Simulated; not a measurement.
# BHCl₂ (singlet): PBE, r2SCAN, PBE0, B3LYP, wB97M-V, B2PLYP over vertical spin and charge gaps and displaced geometries, cc-pVDZ, part 2 of 3

Gaussian basis; cc-pVDZ, all electrons in the functionals, frozen cores in the correlation of double hybrids and RPA.

### Step 14. PBE0, charge 1, doublet

in.yaml

```yaml
crystal:
  periodic: [false, false, false]
  atoms:
    - {symbol: B, position_ang: [0.000000, -0.720350, 0.000000]}
    - {symbol: Cl, position_ang: [0.000000, 0.136941, -1.507441]}
    - {symbol: Cl, position_ang: [0.000000, 0.136941, 1.507441]}
    - {symbol: H, position_ang: [0.000000, -1.907074, 0.000000]}
basis:
  gaussian: {orbitals: cc-pVDZ}
total_charge: 1
magnetization: {spin_polarized: true, initial_magnetization: 1}
hamiltonian: {xc: {name: PBE0}}
output: {orbitals: {seedname: orbitals}}
```

Run with:

```sh
> dft run in.yaml --threads 1 --pin off --events-out ev --progress --plain --max-ram 2393MiB
```

The log of the run, cut to the lines that bear on the results:

```text
Functional definition: PBE0
  name "PBE0"
  cite "Adamo & Barone, J. Chem. Phys. 110, 6158 (1999) doi:10.1063/1.478522"
  cite "Perdew, Burke & Ernzerhof, Phys. Rev. Lett. 77, 3865 (1996) doi:10.1103/PhysRevLett.77.3865"
  parent pbe
[...]
563 factors; integrals over basis functions are off by at most 1.2e-3 eV
[...]
mean field -25719.29676677 eV, -945.1667230134 hartree, gradient 1.3e-5 eV, S^2 0.755133; 2 other end points of the search recorded, 0 dependent functions left out
reference -25719.29678586 eV, -945.1667237148 hartree; 20, 19 occupied and 35, 36 virtual orbitals, 563 factors
Total energy: -25719.29678586 eV, -945.1667237148 hartree
```

Run time: 3.4 s. Hardware: 1 thread of Arm Neoverse V1, shared host.

From the report: ⟨S²⟩ of the determinant 0.755 (pure doublet: 0.75).

From charge 0, singlet: +11.643 eV.

### Step 15. PBE0, displaced geometry v1

in.yaml

```yaml
crystal:
  periodic: [false, false, false]
  atoms:
    - {symbol: B, position_ang: [-0.019164, -0.731693, 0.028114]}
    - {symbol: Cl, position_ang: [-0.019997, 0.109456, -1.490480]}
    - {symbol: Cl, position_ang: [0.027967, 0.168766, 1.481789]}
    - {symbol: H, position_ang: [-0.074810, -1.938064, 0.004150]}
basis:
  gaussian: {orbitals: cc-pVDZ}
hamiltonian: {xc: {name: PBE0}}
output: {forces: true, orbitals: {seedname: orbitals}}
```

Launched as before.

The log of the run, cut to the lines that bear on the results:

```text
Functional definition: PBE0
  name "PBE0"
  cite "Adamo & Barone, J. Chem. Phys. 110, 6158 (1999) doi:10.1063/1.478522"
  cite "Perdew, Burke & Ernzerhof, Phys. Rev. Lett. 77, 3865 (1996) doi:10.1103/PhysRevLett.77.3865"
  parent pbe
[...]
563 factors; integrals over basis functions are off by at most 1.2e-3 eV
[...]
Total energy: -25730.91962816 eV, -945.5938552911 hartree
Atom 0 at    -0.019164    -0.731693     0.028114 Å, force    -0.111982    -0.712050    -0.637066 eV/Å
Atom 1 at    -0.019997     0.109456    -1.490480 Å, force     0.021200     0.154195    -0.401732 eV/Å
Atom 2 at     0.027967     0.168766     1.481789 Å, force     0.044660     0.326692     0.866845 eV/Å
Atom 3 at    -0.074810    -1.938064     0.004150 Å, force     0.046123     0.231163     0.171952 eV/Å
Dipole moment:    -0.000112    -0.090470     0.036732 e Å
```

Run time: 1.6 s. Hardware: 1 thread of Arm Neoverse V1, shared host.

From charge 0, singlet: +0.020 eV.

### Step 16. PBE0, displaced geometry v2

in.yaml

```yaml
crystal:
  periodic: [false, false, false]
  atoms:
    - {symbol: B, position_ang: [0.108544, -0.712665, -0.006695]}
    - {symbol: Cl, position_ang: [-0.056330, 0.152999, -1.502542]}
    - {symbol: Cl, position_ang: [0.020291, 0.120576, 1.504159]}
    - {symbol: H, position_ang: [0.103399, -1.978709, 0.014932]}
basis:
  gaussian: {orbitals: cc-pVDZ}
hamiltonian: {xc: {name: PBE0}}
output: {orbitals: {seedname: orbitals}}
```

The command is unchanged.

The log of the run, cut to the lines that bear on the results:

```text
Functional definition: PBE0
  name "PBE0"
  cite "Adamo & Barone, J. Chem. Phys. 110, 6158 (1999) doi:10.1063/1.478522"
  cite "Perdew, Burke & Ernzerhof, Phys. Rev. Lett. 77, 3865 (1996) doi:10.1103/PhysRevLett.77.3865"
  parent pbe
[...]
563 factors; integrals over basis functions are off by at most 1.2e-3 eV
[...]
mean field -25730.86178605 eV, -945.5917296328 hartree, gradient 2.1e-5 eV, S^2 0.000000; 0 other end points of the search recorded, 0 dependent functions left out
reference -25730.86180495 eV, -945.5917303275 hartree; 20, 20 occupied and 35, 35 virtual orbitals, 563 factors
Total energy: -25730.86180495 eV, -945.5917303275 hartree
```

It took 1.3 s on 1 thread of Arm Neoverse V1, shared host.

From charge 0, singlet: +0.078 eV.

### Step 17. B3LYP, charge 0, singlet

in.yaml

```yaml
crystal:
  periodic: [false, false, false]
  atoms:
    - {symbol: B, position_ang: [0.000000, -0.720350, 0.000000]}
    - {symbol: Cl, position_ang: [0.000000, 0.136941, -1.507441]}
    - {symbol: Cl, position_ang: [0.000000, 0.136941, 1.507441]}
    - {symbol: H, position_ang: [0.000000, -1.907074, 0.000000]}
basis:
  gaussian: {orbitals: cc-pVDZ}
hamiltonian: {xc: {name: B3LYP}}
```

Launched as before.

The log of the run, cut to the lines that bear on the results:

```text
Functional definition: B3LYP
  name "B3LYP"
  cite "Stephens, Devlin, Chabalowski & Frisch, J. Phys. Chem. 98, 11623 (1994) doi:10.1021/j100096a001"
  cite "Becke, Phys. Rev. A 38, 3098 (1988) doi:10.1103/PhysRevA.38.3098"
  cite "Lee, Yang & Parr, Phys. Rev. B 37, 785 (1988) doi:10.1103/PhysRevB.37.785"
  cite "Vosko, Wilk & Nusair, Can. J. Phys. 58, 1200 (1980) doi:10.1139/p80-159"
[...]
563 factors; integrals over basis functions are off by at most 1.2e-3 eV
[...]
mean field -25740.96368148 eV, -945.9629674425 hartree, gradient 2.2e-5 eV, S^2 0.000000; 0 other end points of the search recorded, 0 dependent functions left out
reference -25740.96387648 eV, -945.9629746086 hartree; 20, 20 occupied and 35, 35 virtual orbitals, 563 factors
Total energy: -25740.96387648 eV, -945.9629746086 hartree
```

It took 1.2 s on 1 thread of Arm Neoverse V1, shared host.

### Step 18. B3LYP, charge 0, triplet

in.yaml: that of step 17 with these lines changed.

```diff
@@ -9,2 +9,3 @@
   gaussian: {orbitals: cc-pVDZ}
+magnetization: {spin_polarized: true, initial_magnetization: 2}
 hamiltonian: {xc: {name: B3LYP}}
```

The command is unchanged.

The log of the run, cut to the lines that bear on the results:

```text
Functional definition: B3LYP
  name "B3LYP"
  cite "Stephens, Devlin, Chabalowski & Frisch, J. Phys. Chem. 98, 11623 (1994) doi:10.1021/j100096a001"
  cite "Becke, Phys. Rev. A 38, 3098 (1988) doi:10.1103/PhysRevA.38.3098"
  cite "Lee, Yang & Parr, Phys. Rev. B 37, 785 (1988) doi:10.1103/PhysRevB.37.785"
  cite "Vosko, Wilk & Nusair, Can. J. Phys. 58, 1200 (1980) doi:10.1139/p80-159"
[...]
563 factors; integrals over basis functions are off by at most 1.2e-3 eV
[...]
mean field -25735.54903507 eV, -945.7639828571 hartree, gradient 1.8e-6 eV, S^2 2.004588; 11 other end points of the search recorded, 0 dependent functions left out
reference -25735.54924084 eV, -945.7639904191 hartree; 21, 19 occupied and 34, 36 virtual orbitals, 563 factors
Total energy: -25735.54924084 eV, -945.7639904191 hartree
```

Wall time 12 s (1 thread of Arm Neoverse V1, shared host).

From the report: ⟨S²⟩ of the determinant 2.005 (pure triplet: 2.00).

From charge 0, singlet: +5.415 eV.

### Step 19. B3LYP, charge 1, doublet

in.yaml: that of step 18 with these lines changed.

```diff
@@ -9,3 +9,4 @@
   gaussian: {orbitals: cc-pVDZ}
-magnetization: {spin_polarized: true, initial_magnetization: 2}
+total_charge: 1
+magnetization: {spin_polarized: true, initial_magnetization: 1}
 hamiltonian: {xc: {name: B3LYP}}
```

Launched as before.

The log of the run, cut to the lines that bear on the results:

```text
Functional definition: B3LYP
  name "B3LYP"
  cite "Stephens, Devlin, Chabalowski & Frisch, J. Phys. Chem. 98, 11623 (1994) doi:10.1021/j100096a001"
  cite "Becke, Phys. Rev. A 38, 3098 (1988) doi:10.1103/PhysRevA.38.3098"
  cite "Lee, Yang & Parr, Phys. Rev. B 37, 785 (1988) doi:10.1103/PhysRevB.37.785"
  cite "Vosko, Wilk & Nusair, Can. J. Phys. 58, 1200 (1980) doi:10.1139/p80-159"
[...]
563 factors; integrals over basis functions are off by at most 1.2e-3 eV
[...]
mean field -25729.41650210 eV, -945.5386164272 hartree, gradient 1.5e-5 eV, S^2 0.754151; 4 other end points of the search recorded, 0 dependent functions left out
reference -25729.41669809 eV, -945.5386236299 hartree; 20, 19 occupied and 35, 36 virtual orbitals, 563 factors
Total energy: -25729.41669809 eV, -945.5386236299 hartree
```

It took 6.5 s on 1 thread of Arm Neoverse V1, shared host.

From the report: ⟨S²⟩ of the determinant 0.754 (pure doublet: 0.75).

From charge 0, singlet: +11.547 eV.

### Step 20. B3LYP, displaced geometry v1

in.yaml

```yaml
crystal:
  periodic: [false, false, false]
  atoms:
    - {symbol: B, position_ang: [-0.019164, -0.731693, 0.028114]}
    - {symbol: Cl, position_ang: [-0.019997, 0.109456, -1.490480]}
    - {symbol: Cl, position_ang: [0.027967, 0.168766, 1.481789]}
    - {symbol: H, position_ang: [-0.074810, -1.938064, 0.004150]}
basis:
  gaussian: {orbitals: cc-pVDZ}
hamiltonian: {xc: {name: B3LYP}}
```

Same command.

The log of the run, cut to the lines that bear on the results:

```text
Functional definition: B3LYP
  name "B3LYP"
  cite "Stephens, Devlin, Chabalowski & Frisch, J. Phys. Chem. 98, 11623 (1994) doi:10.1021/j100096a001"
  cite "Becke, Phys. Rev. A 38, 3098 (1988) doi:10.1103/PhysRevA.38.3098"
  cite "Lee, Yang & Parr, Phys. Rev. B 37, 785 (1988) doi:10.1103/PhysRevB.37.785"
  cite "Vosko, Wilk & Nusair, Can. J. Phys. 58, 1200 (1980) doi:10.1139/p80-159"
[...]
563 factors; integrals over basis functions are off by at most 1.2e-3 eV
[...]
mean field -25740.93487590 eV, -945.9619088571 hartree, gradient 4.9e-5 eV, S^2 0.000000; 0 other end points of the search recorded, 0 dependent functions left out
reference -25740.93507180 eV, -945.9619160562 hartree; 20, 20 occupied and 35, 35 virtual orbitals, 563 factors
Total energy: -25740.93507180 eV, -945.9619160562 hartree
```

It took 1.2 s on 1 thread of Arm Neoverse V1, shared host.

From charge 0, singlet: +0.029 eV.

### Step 21. B3LYP, displaced geometry v2

in.yaml

```yaml
crystal:
  periodic: [false, false, false]
  atoms:
    - {symbol: B, position_ang: [0.108544, -0.712665, -0.006695]}
    - {symbol: Cl, position_ang: [-0.056330, 0.152999, -1.502542]}
    - {symbol: Cl, position_ang: [0.020291, 0.120576, 1.504159]}
    - {symbol: H, position_ang: [0.103399, -1.978709, 0.014932]}
basis:
  gaussian: {orbitals: cc-pVDZ}
hamiltonian: {xc: {name: B3LYP}}
```

Same command.

The log of the run, cut to the lines that bear on the results:

```text
Functional definition: B3LYP
  name "B3LYP"
  cite "Stephens, Devlin, Chabalowski & Frisch, J. Phys. Chem. 98, 11623 (1994) doi:10.1021/j100096a001"
  cite "Becke, Phys. Rev. A 38, 3098 (1988) doi:10.1103/PhysRevA.38.3098"
  cite "Lee, Yang & Parr, Phys. Rev. B 37, 785 (1988) doi:10.1103/PhysRevB.37.785"
  cite "Vosko, Wilk & Nusair, Can. J. Phys. 58, 1200 (1980) doi:10.1139/p80-159"
[...]
563 factors; integrals over basis functions are off by at most 1.2e-3 eV
[...]
mean field -25740.88096465 eV, -945.9599276550 hartree, gradient 2.9e-5 eV, S^2 0.000000; 0 other end points of the search recorded, 0 dependent functions left out
reference -25740.88116205 eV, -945.9599349093 hartree; 20, 20 occupied and 35, 35 virtual orbitals, 563 factors
Total energy: -25740.88116205 eV, -945.9599349093 hartree
```

Wall time 1.2 s (1 thread of Arm Neoverse V1, shared host).

From charge 0, singlet: +0.083 eV.

### Step 22. wB97M-V, charge 0, singlet

in.yaml

```yaml
crystal:
  periodic: [false, false, false]
  atoms:
    - {symbol: B, position_ang: [0.000000, -0.720350, 0.000000]}
    - {symbol: Cl, position_ang: [0.000000, 0.136941, -1.507441]}
    - {symbol: Cl, position_ang: [0.000000, 0.136941, 1.507441]}
    - {symbol: H, position_ang: [0.000000, -1.907074, 0.000000]}
basis:
  gaussian: {orbitals: cc-pVDZ}
hamiltonian: {xc: {name: wB97M-V}}
output: {orbitals: {seedname: orbitals}}
```

The command is unchanged.

The log of the run, cut to the lines that bear on the results:

```text
Functional definition: wB97M-V
  name "wB97M-V"
  cite "Mardirossian & Head-Gordon, J. Chem. Phys. 144, 214110 (2016) doi:10.1063/1.4952647"
  cite "Becke, J. Chem. Phys. 107, 8554 (1997) doi:10.1063/1.475007"
  cite "Vydrov & Van Voorhis, J. Chem. Phys. 133, 244103 (2010) doi:10.1063/1.3521275"
  # Of w^i u^j: cxij and so on, Table III.
[...]
  gx(w, u) = 1 - cx + cx01*u + cx10*w
[...]
563 factors; integrals over basis functions are off by at most 1.2e-3 eV
146 factors; integrals over basis functions are off by at most 7.0e-6 eV
[...]
mean field -25738.54397632 eV, -945.8740449182 hartree, gradient 2.3e-5 eV, S^2 0.000000; 0 other end points of the search recorded, 0 dependent functions left out
reference -25738.54400384 eV, -945.8740459294 hartree; 20, 20 occupied and 35, 35 virtual orbitals, 563 factors
Total energy: -25738.54400384 eV, -945.8740459294 hartree
```

Wall time 4.9 s (1 thread of Arm Neoverse V1, shared host).

### Step 23. wB97M-V, charge 0, triplet

in.yaml: that of step 22 with these lines changed.

```diff
@@ -9,3 +9,4 @@
   gaussian: {orbitals: cc-pVDZ}
+magnetization: {spin_polarized: true, initial_magnetization: 2}
 hamiltonian: {xc: {name: wB97M-V}}
-output: {orbitals: {seedname: orbitals}}
+output: {forces: true, orbitals: {seedname: orbitals}}
```

The command is unchanged.

The log of the run:

```text
Functional definition: wB97M-V
  name "wB97M-V"
  cite "Mardirossian & Head-Gordon, J. Chem. Phys. 144, 214110 (2016) doi:10.1063/1.4952647"
  cite "Becke, J. Chem. Phys. 107, 8554 (1997) doi:10.1063/1.475007"
  cite "Vydrov & Van Voorhis, J. Chem. Phys. 133, 244103 (2010) doi:10.1063/1.3521275"
  # Of w^i u^j: cxij and so on, Table III.
  parameter omega = 0.3/bohr
  parameter cx = 0.15
  parameter cx01 = 1.007
  parameter cx10 = 0.259
  parameter css00 = 0.443
  parameter css04 = -1.437
  parameter css10 = -4.535
  parameter css20 = -3.390
  parameter css43 = 4.278
  parameter cos00 = 1.000
  parameter cos10 = 1.358
  parameter cos20 = 2.924
  parameter cos21 = -8.812
  parameter cos60 = -1.390
  parameter cos61 = 9.142
  parameter b = 6.0
  parameter c = 0.01
  gx(w, u) = 1 - cx + cx01*u + cx10*w
  gss(w, u) = css00 + css04*u^4 + css10*w + css20*w^2 + css43*w^4*u^3
  gos(w, u) = cos00 + cos10*w + (cos20 + cos21*u)*w^2 + (cos60 + cos61*u)*w^6
  exchange = spin_sum(e_x_unif_sr(omega)*gx(b97_w, b97_u_x)) + cx*exact_x_sr(omega) + exact_x_lr(omega)
  correlation = spin_sum(e_c_pw_mod_same_spin*gss(b97_w, b97_u_same))
      + integral(e_c_pw_mod_opposite_spin*gos(b97_w_opposite, b97_u_opposite)) + vv10(b, c)
563 factors; integrals over basis functions are off by at most 1.2e-3 eV
146 factors; integrals over basis functions are off by at most 7.0e-6 eV
mean field evaluation 1: about -25732.2503 eV, gradient 6.0e0 eV
mean field evaluation 2: about -25732.5570 eV, gradient 2.8e0 eV
mean field evaluation 4: about -25732.6191 eV, gradient 2.9e-1 eV
mean field evaluation 8: about -25732.6989 eV, gradient 2.6e-2 eV
mean field evaluation 16: about -25732.6990 eV, gradient 5.1e-5 eV
mean field evaluation 32: about -25731.8140 eV, gradient 4.1e0 eV
mean field -25732.69895788 eV, -945.6592444524 hartree, gradient 1.3e-5 eV, S^2 2.004706; 3 other end points of the search recorded, 0 dependent functions left out
the calculation of the forces begins
reference -25732.69898640 eV, -945.6592455002 hartree; 21, 19 occupied and 34, 36 virtual orbitals, 563 factors
Total energy: -25732.69898640 eV, -945.6592455002 hartree
Atom 0 at     0.000000    -0.720350     0.000000 Å, force     0.000000     1.719274     0.000000 eV/Å
Atom 1 at     0.000000     0.136941    -1.507441 Å, force    -0.000000    -0.123054    -1.576381 eV/Å
Atom 2 at     0.000000     0.136941     1.507441 Å, force    -0.000000    -0.123054     1.576381 eV/Å
Atom 3 at     0.000000    -1.907074     0.000000 Å, force     0.000000    -1.473165    -0.000000 eV/Å
Dipole moment:    -0.000000    -0.031761    -0.000000 e Å
```

It took 18 s on 1 thread of Arm Neoverse V1, shared host.

From the report: ⟨S²⟩ of the determinant 2.005 (pure triplet: 2.00).

From charge 0, singlet: +5.845 eV.

### Step 24. wB97M-V, charge 1, doublet

in.yaml: that of step 23 with these lines changed.

```diff
@@ -9,4 +9,5 @@
   gaussian: {orbitals: cc-pVDZ}
-magnetization: {spin_polarized: true, initial_magnetization: 2}
+total_charge: 1
+magnetization: {spin_polarized: true, initial_magnetization: 1}
 hamiltonian: {xc: {name: wB97M-V}}
-output: {forces: true, orbitals: {seedname: orbitals}}
+output: {orbitals: {seedname: orbitals}}
```

Same command.

The log of the run, cut to the lines that bear on the results:

```text
Functional definition: wB97M-V
  name "wB97M-V"
  cite "Mardirossian & Head-Gordon, J. Chem. Phys. 144, 214110 (2016) doi:10.1063/1.4952647"
  cite "Becke, J. Chem. Phys. 107, 8554 (1997) doi:10.1063/1.475007"
  cite "Vydrov & Van Voorhis, J. Chem. Phys. 133, 244103 (2010) doi:10.1063/1.3521275"
  # Of w^i u^j: cxij and so on, Table III.
[...]
  gx(w, u) = 1 - cx + cx01*u + cx10*w
[...]
563 factors; integrals over basis functions are off by at most 1.2e-3 eV
146 factors; integrals over basis functions are off by at most 7.0e-6 eV
[...]
mean field -25726.67854957 eV, -945.4379985276 hartree, gradient 2.1e-6 eV, S^2 0.755160; 2 other end points of the search recorded, 0 dependent functions left out
reference -25726.67857693 eV, -945.4379995332 hartree; 20, 19 occupied and 35, 36 virtual orbitals, 563 factors
Total energy: -25726.67857693 eV, -945.4379995332 hartree
```

Wall time 18 s (1 thread of Arm Neoverse V1, shared host).

From the report: ⟨S²⟩ of the determinant 0.755 (pure doublet: 0.75).

From charge 0, singlet: +11.865 eV.

### Step 25. wB97M-V, displaced geometry v1

in.yaml

```yaml
crystal:
  periodic: [false, false, false]
  atoms:
    - {symbol: B, position_ang: [-0.019164, -0.731693, 0.028114]}
    - {symbol: Cl, position_ang: [-0.019997, 0.109456, -1.490480]}
    - {symbol: Cl, position_ang: [0.027967, 0.168766, 1.481789]}
    - {symbol: H, position_ang: [-0.074810, -1.938064, 0.004150]}
basis:
  gaussian: {orbitals: cc-pVDZ}
hamiltonian: {xc: {name: wB97M-V}}
output: {forces: true, orbitals: {seedname: orbitals}}
```

The command is unchanged.

The log of the run, cut to the lines that bear on the results:

```text
Functional definition: wB97M-V
  name "wB97M-V"
  cite "Mardirossian & Head-Gordon, J. Chem. Phys. 144, 214110 (2016) doi:10.1063/1.4952647"
  cite "Becke, J. Chem. Phys. 107, 8554 (1997) doi:10.1063/1.475007"
  cite "Vydrov & Van Voorhis, J. Chem. Phys. 133, 244103 (2010) doi:10.1063/1.3521275"
  # Of w^i u^j: cxij and so on, Table III.
[...]
  gx(w, u) = 1 - cx + cx01*u + cx10*w
[...]
Total energy: -25738.51938924 eV, -945.8731413594 hartree
Atom 0 at    -0.019164    -0.731693     0.028114 Å, force    -0.121195    -0.944592    -0.646871 eV/Å
Atom 1 at    -0.019997     0.109456    -1.490480 Å, force     0.021715     0.213829    -0.487581 eV/Å
Atom 2 at     0.027967     0.168766     1.481789 Å, force     0.048128     0.394015     0.958160 eV/Å
Atom 3 at    -0.074810    -1.938064     0.004150 Å, force     0.051352     0.336748     0.176292 eV/Å
Dipole moment:     0.000047    -0.089999     0.037728 e Å
```

It took 6 s on 1 thread of Arm Neoverse V1, shared host.

From charge 0, singlet: +0.025 eV.

(Part 2 of 3 ends here.)
